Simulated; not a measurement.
# CHPSi+ (doublet): correlated methods under varied settings, part 2 of 2

Gaussian basis; the settings change from run to run. Earlier steps stand in the parts before.

### Step 6. BCCD on ROHF/cc-pVDZ

The input, in.yaml:

```yaml
crystal:
  periodic: [false, false, false]
  atoms:
    - {symbol: C, position_ang: [0.000000, -0.088217, 2.389201]}
    - {symbol: Si, position_ang: [0.000000, 0.111019, 0.628617]}
    - {symbol: P, position_ang: [0.000000, -0.109138, -1.444848]}
    - {symbol: H, position_ang: [0.000000, 1.311548, -1.586020]}
basis:
  gaussian: {orbitals: cc-pVDZ}
total_charge: 1
magnetization: {spin_polarized: false, initial_magnetization: 1}
correlation: {method: bccd, electrons: outside_noble_gas}
```

On the command line:

```
$ dft run in.yaml --threads 1 --pin off --events-out ev --progress --plain --max-ram 2393MiB
```

Standard output (excerpt; [...] marks lines left out):

```text
Functional definition: HF
  name "HF"
  cite "Fock, Z. Phys. 61, 126 (1930) doi:10.1007/BF01340294"
  parent pbe
[...]
555 factors; integrals over basis functions are off by at most 1.3e-3 eV
[...]
mean field -18166.01717829 eV, -667.5888179333 hartree, gradient 8.5e-6 eV, S^2 0.750000; 18 other end points of the search recorded, 0 dependent functions left out
[...]
determinant -18166.01717829 eV, -667.5888179333 hartree, with singles and doubles -18174.96933376 eV, -667.9178035790 hartree
determinant -18165.32483870 eV, -667.5633749230 hartree, with singles and doubles -18174.15049797 eV, -667.8877119186 hartree
determinant -18165.20339229 eV, -667.5589118494 hartree, with singles and doubles -18174.08617490 eV, -667.8853480894 hartree
determinant -18165.18694846 eV, -667.5583075501 hartree, with singles and doubles -18173.96814922 eV, -667.8810107259 hartree
[...]
determinant -18166.01717829 eV, -667.5888179333 hartree, with singles and doubles -18174.99740022 eV, -667.9188350022 hartree
determinant -18165.08892373 eV, -667.5547052075 hartree, with singles and doubles -18175.00083385 eV, -667.9189611858 hartree
unrestricted determinant -18167.08205469 eV, -667.6279514195 hartree, S^2 2.3985
11 core orbitals not correlated: weight in the atoms' cores, before any rotation towards them, 1.000 or more for the frozen orbitals, at most 0.000 for the correlated occupied ones
reference -18166.01717829 eV, -667.5888179333 hartree; 7, 6 occupied and 37, 38 virtual orbitals, 555 factors
second order -7.45170337 eV of doubles, -0.05195472 eV of singles
cycle   1  -8.85652279 eV  change    1.2e-1 eV  update   7.3e-2
[...]
cycle  26  -9.00730031 eV  change    7.8e-6 eV  update   1.1e-5
WARN: the results are in doubt because among natural orbitals full CI differs from the method by -0.196 eV
Total energy: -18175.02447859 eV, -667.9198301141 hartree
In doubt: among natural orbitals full CI differs from the method by -0.196 eV
```

Wall time 31 s (1 thread of Arm Neoverse V1, shared host).

From the report: correlation -9.0073 eV; largest double amplitude 0.11. Mind the lines of doubt at the end of the log.

### Step 7. BCCD on ROHF/cc-pVDZ

Changes to in.yaml since step 6:

```diff
@@ -12 +12,2 @@
 correlation: {method: bccd, electrons: outside_noble_gas}
+output: {forces: true}
```

Launched as before.

Standard output (excerpt; [...] marks lines left out):

```text
Functional definition: HF
  name "HF"
  cite "Fock, Z. Phys. 61, 126 (1930) doi:10.1007/BF01340294"
  parent pbe
[...]
555 factors; integrals over basis functions are off by at most 1.3e-3 eV
[...]
mean field -18166.01717829 eV, -667.5888179333 hartree, gradient 8.5e-6 eV, S^2 0.750000; 18 other end points of the search recorded, 0 dependent functions left out
[...]
determinant -18166.01717829 eV, -667.5888179333 hartree, with singles and doubles -18174.96933376 eV, -667.9178035790 hartree
determinant -18165.32483870 eV, -667.5633749230 hartree, with singles and doubles -18174.15049797 eV, -667.8877119186 hartree
determinant -18165.20339229 eV, -667.5589118494 hartree, with singles and doubles -18174.08617490 eV, -667.8853480894 hartree
determinant -18165.18694846 eV, -667.5583075501 hartree, with singles and doubles -18173.96814922 eV, -667.8810107259 hartree
[...]
reference -18166.01717829 eV, -667.5888179333 hartree; 7, 6 occupied and 37, 38 virtual orbitals, 555 factors
second order -7.45170337 eV of doubles, -0.05195472 eV of singles
cycle   1  -8.85652251 eV  change    1.2e-1 eV  update   7.3e-2
[...]
cycle  34  -9.00729324 eV  change    9.0e-8 eV  update   1.8e-7
WARN: the results are in doubt because among natural orbitals full CI differs from the method by -0.196 eV
[...]
Total energy: -18175.02447152 eV, -667.9198298543 hartree
Atom 0 at     0.000000    -0.088217     2.389201 Å, force    -0.000000    -0.301518     1.885462 eV/Å
Atom 1 at     0.000000     0.111019     0.628617 Å, force    -0.000000     0.655978    -0.141150 eV/Å
Atom 2 at     0.000000    -0.109138    -1.444848 Å, force     0.000000    -0.629286    -1.854783 eV/Å
Atom 3 at     0.000000     1.311548    -1.586020 Å, force     0.000000     0.274825     0.110470 eV/Å
Dipole moment:     0.000000     0.213796    -0.232592 e Å
In doubt: among natural orbitals full CI differs from the method by -0.196 eV
```

Run time: 40 s. Hardware: 1 thread of Arm Neoverse V1, shared host.

From the report: correlation -9.0073 eV; largest double amplitude 0.11. The program marks this result as in doubt; its last lines say why.

### Step 8. CCSDTQ on ROHF/STO-3G

Changes to in.yaml since step 7:

```diff
@@ -8,6 +8,5 @@
 basis:
-  gaussian: {orbitals: cc-pVDZ}
+  gaussian: {orbitals: STO-3G}
 total_charge: 1
 magnetization: {spin_polarized: false, initial_magnetization: 1}
-correlation: {method: bccd, electrons: outside_noble_gas}
-output: {forces: true}
+correlation: {method: ccsdtq, electrons: outside_noble_gas}
```

Same command.

Standard output (excerpt; [...] marks lines left out):

```text
Functional definition: HF
  name "HF"
  cite "Fock, Z. Phys. 61, 126 (1930) doi:10.1007/BF01340294"
  parent pbe
[...]
408 factors; integrals over basis functions are off by at most 2.7e-8 eV
[...]
mean field -17960.38315284 eV, -660.0319068820 hartree, gradient 2.4e-6 eV, S^2 0.750000; 16 other end points of the search recorded, 0 dependent functions left out
[...]
determinant -17960.38315284 eV, -660.0319068820 hartree, with singles and doubles -17965.56566757 eV, -660.2223607854 hartree
determinant -17959.60766094 eV, -660.0034080801 hartree, with singles and doubles -17964.68798380 eV, -660.1901065019 hartree
determinant -17959.60757281 eV, -660.0034048414 hartree, with singles and doubles -17964.68545627 eV, -660.1900136169 hartree
determinant -17959.48792258 eV, -659.9990077769 hartree, with singles and doubles -17964.39932490 eV, -660.1794984830 hartree
[...]
determinant -17958.73905686 eV, -659.9714874691 hartree, with singles and doubles -17964.75513616 eV, -660.1925743054 hartree
determinant -17957.11838303 eV, -659.9119288043 hartree, with singles and doubles -17961.56530924 eV, -660.0753503283 hartree
determinant -17960.38315284 eV, -660.0319068820 hartree, with singles and doubles -17965.58880330 eV, -660.2232110079 hartree
[...]
unrestricted determinant -17962.06742890 eV, -660.0938028854 hartree, S^2 2.4724
11 core orbitals not correlated: weight in the atoms' cores, before any rotation towards them, 0.999 or more for the frozen orbitals, at most 0.000 for the correlated occupied ones
reference -17960.38315284 eV, -660.0319068820 hartree; 7, 6 occupied and 6, 7 virtual orbitals, 408 factors
second order -3.87726160 eV of doubles, -0.01033679 eV of singles
cycle   1  -4.35279750 eV  change   -5.5e-1 eV  update   1.5e-1
[...]
cycle  54  -5.68397921 eV  change   -1.2e-6 eV  update   8.6e-7
WARN: these amplitudes may be one of several solutions (largest doubles amplitude 0.32, level shift 0.35 eV)
Total energy: -17966.06713205 eV, -660.2407892653 hartree
```

Run time: 84 s. Hardware: 1 thread of Arm Neoverse V1, shared host; peak memory 0.62 GiB.

From the report: correlation -5.6840 eV; T1 0.081; largest double amplitude 0.32. The report flags that the cluster equations may have other roots.

### Step 9. MP2 on UHF/6-31G

Changes to in.yaml since step 8:

```diff
@@ -8,5 +8,5 @@
 basis:
-  gaussian: {orbitals: STO-3G}
+  gaussian: {orbitals: 6-31G}
 total_charge: 1
-magnetization: {spin_polarized: false, initial_magnetization: 1}
-correlation: {method: ccsdtq, electrons: outside_noble_gas}
+magnetization: {spin_polarized: true, initial_magnetization: 1}
+correlation: {method: mp2, electrons: valence}
```

Launched as before.

Standard output (excerpt; [...] marks lines left out):

```text
Functional definition: HF
  name "HF"
  cite "Fock, Z. Phys. 61, 126 (1930) doi:10.1007/BF01340294"
  parent pbe
[...]
439 factors; integrals over basis functions are off by at most 2.5e-4 eV
[...]
mean field -18163.72278390 eV, -667.5045004950 hartree, gradient 6.2e-6 eV, S^2 2.393417; 27 other end points of the search recorded, 0 dependent functions left out
11 core orbitals not correlated: weight in the atoms' cores, before any rotation towards them, 1.000 or more for the frozen orbitals, at most 0.000 for the correlated occupied ones
reference -18163.72278390 eV, -667.5045004950 hartree; 7, 6 occupied and 19, 20 virtual orbitals, 439 factors
second order -2.97532614 eV of doubles, -0.00000000 eV of singles
Total energy: -18166.69811004 eV, -667.6138417139 hartree
```

Run time: 5 s. Hardware: 1 thread of Arm Neoverse V1, shared host.

From the report: ⟨S²⟩ of the determinant 2.393 (pure doublet: 0.75). The determinant of MP2 (⟨S²⟩ 2.39) is far from a pure spin state, so its energy mixes those of several spin states; that is harmless only where they are near-degenerate.

### Step 10. MP2 on ROHF/def2-SVP

Changes to in.yaml since step 9:

```diff
@@ -8,5 +8,7 @@
 basis:
-  gaussian: {orbitals: 6-31G}
+  gaussian: {orbitals: def2-SVP}
 total_charge: 1
-magnetization: {spin_polarized: true, initial_magnetization: 1}
+magnetization: {spin_polarized: false, initial_magnetization: 1}
 correlation: {method: mp2, electrons: valence}
+scf: {lower_state_search: off}
+output: {forces: true}
```

Same command.

Standard output (excerpt; [...] marks lines left out):

```text
Functional definition: HF
  name "HF"
  cite "Fock, Z. Phys. 61, 126 (1930) doi:10.1007/BF01340294"
  parent pbe
[...]
521 factors; integrals over basis functions are off by at most 1.3e-3 eV
[...]
mean field -18159.30194924 eV, -667.3420378177 hartree, gradient 5.0e-6 eV, S^2 0.750000; 0 other end points of the search recorded, 0 dependent functions left out
11 core orbitals not correlated: weight in the atoms' cores, before any rotation towards them, 1.000 or more for the frozen orbitals, at most 0.000 for the correlated occupied ones
reference -18159.30194924 eV, -667.3420378177 hartree; 7, 6 occupied and 37, 38 virtual orbitals, 521 factors
second order -7.40742932 eV of doubles, -0.04818709 eV of singles
[...]
Total energy: -18166.75756565 eV, -667.6160266671 hartree
Atom 0 at     0.000000    -0.088217     2.389201 Å, force    -0.000000    -0.313310     1.967573 eV/Å
Atom 1 at     0.000000     0.111019     0.628617 Å, force    -0.000000     0.556957    -1.658934 eV/Å
Atom 2 at     0.000000    -0.109138    -1.444848 Å, force     0.000000    -0.340303    -0.494466 eV/Å
Atom 3 at     0.000000     1.311548    -1.586020 Å, force    -0.000000     0.096656     0.185827 eV/Å
Dipole moment:    -0.000000     0.233597    -0.209706 e Å
Checks for a lower state left out: starts, cluster_reference, orbital_swaps, neighbouring_geometries, increment
```

Run time: 1.2 s. Hardware: 1 thread of Arm Neoverse V1, shared host.

### Step 11. All runs side by side

 † marks a result that the program doubts.

```
                                               level         correlated  functions  energy (eV)    time
                 CCSD/def2-SVP (on B3LYP orbitals) †            valence         55  -18168.1134    20 s
                                  MP2 on ROHF/6-31G*            valence         55  -18171.9209  0.99 s
                                CCSD on ROHF/6-31G †  outside noble gas         37  -18168.3406    11 s
MRCISD+Q(11,7)/STO-3G (excited root 3 of an average)            valence         24  -17964.9250   5.5 s
                              BCCD on ROHF/cc-pVDZ †  outside noble gas         55  -18175.0245    31 s
                              BCCD on ROHF/cc-pVDZ †  outside noble gas         55  -18175.0245    40 s
                             CCSDTQ on ROHF/STO-3G †  outside noble gas         24  -17966.0671    84 s
                                    MP2 on UHF/6-31G            valence         37  -18166.6981     5 s
                                MP2 on ROHF/def2-SVP            valence         55  -18166.7576   1.2 s
```

### Step 12. What came out

The summary covers parts 1 to 2.

```
quantity                          value
    runs                              9
quickest     MP2 on ROHF/6-31G*, 0.99 s
 slowest  CCSDTQ on ROHF/STO-3G †, 84 s
```

In words: Total energies in different bases, with other cores or another treatment of relativity can't be set against each other. CCSDTQ on ROHF/STO-3G † took 84 times as long as MP2 on ROHF/6-31G*; the jobs differ in more than the method.
